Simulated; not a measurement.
Rock-salt CaTe was calculated with r²SCAN+rVV10 (PAW).

Settings: plane-wave cutoff 560 eV, 10×10×10 k mesh, Fermi–Dirac smearing 0.01 eV, scalar-relativistic PAW data made under PBE.

A third-order Birch–Murnaghan fit to the energies gives V0 = 31.946 Å³/atom, B0 = 41.7 GPa, B′ = 4.1.

| V (Å³/atom) | P (GPa) |
|---|---|
| 30.028 | 2.928 |
| 30.667 | ___ |
| 31.306 | 0.880 |
| 31.944 | 0.002 |
| 32.583 | ___ |
| 33.222 | -1.507 |
| 33.861 | -2.154 |

### Question
Estimate the withheld pressures from this fit; the answers are the runs' own values.

### Answer

- 30.667, P (GPa): 1.851
- 32.583, P (GPa): -0.790

The formula P = (3/2) B0 (x^(7/3) − x^(5/3)) [1 + (3/4)(B′ − 4)(x^(2/3) − 1)] with x = V0/V meets the computed pressures within 0.01 GPa when these rounded values are put in.

Measured, for comparison: bulk modulus 41.8 GPa (temperature not stated, no zero-point or thermal correction; as tabulated in Roshan et al. (2021), arXiv:2110.13857); equilibrium volume per atom 31.98 Å³/atom (room temperature, no zero-point or thermal correction; as tabulated in Lucero et al. (2012), arXiv:1111.4515). Computed (rounded) less measured: bulk modulus -0.2 %, equilibrium volume per atom -0.1 %.

Spin–orbit coupling is not included.
